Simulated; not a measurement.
**Enthalpy of formation of some carbides**

Method: PBEsol (plane waves, PAW). References are measured values at room or unstated temperature, uncorrected, so that the deviations hold thermal and zero-point effects besides the level's error.

Values in eV/atom.

| solid | reference | PBEsol | deviation (eV/atom) |
|---|---|---|---|
| hexagonal WC | -0.210† | -0.236 | -0.026 |
| rock-salt HfC | -1.171† | -0.995 | +0.176 |
| Al4C3 (R-3m, No. 166) | -0.319† | -0.095 | +0.224 |
| rock-salt ZrC | -1.019† | -0.923 | +0.096 |
| rock-salt TaC | -0.747 | ? | ? |
| rock-salt NbC | -0.733† | -0.620 | +0.113 |
| rock-salt TiC | -0.956 | -0.916 | +0.040 |

Q: Estimate the withheld PBEsol value.

A: The deviations of the other rows run from -0.026 eV/atom to +0.224 eV/atom, with a median of +0.104 eV/atom; carried to the reference -0.747 it gives -0.643 eV/atom. The run gives -0.677 eV/atom (+0.070 eV/atom); the row was picked among those where that median comes within half of the row's own deviation. Over these 7 solids the mean deviation is +0.099 eV/atom, the mean absolute deviation 0.106 eV/atom (median 0.096 eV/atom), and the worst case Al4C3 (R-3m, No. 166) at +0.224 eV/atom (its reference is marked and can be at fault); the value is above the reference in 6 of 7 cases.

Spin–orbit coupling is left out, also for the solids with elements from indium on (hexagonal WC, rock-salt HfC, rock-salt TaC); its size isn't shown.

† marks references with one source in our tables, § those from which another value on file, of any temperature, differs by over 15 %.

Differences are worked out from the printed values.

The solid named is at each level's own relaxed cell; a reference phase can be a single point on another level's cell. The program's density-functional and Hartree–Fock values are scalar-relativistic unless marked +SOC, with PAW data made under PBE.

Run without spin polarisation: hexagonal WC, Al4C3, rock-salt TaC, rock-salt NbC.

Not in this set, of the carbides with a reference value in our tables and a result at some level: 13 for a reference of another kind, counted apart; 1 for sources at odds; 1 for a magnetic order that the level lost (PBEsol); 1 for no value at PBEsol (not run, a failed fit, an unstable or unbound cell, or a value held back for tests). These can be a level's worst cases. At least 3 more with a reference value are held back for tests. Layered and molecular crystals are counted apart.

References as tabulated in Wang et al. (2021), doi:10.1038/s41598-021-94550-5.
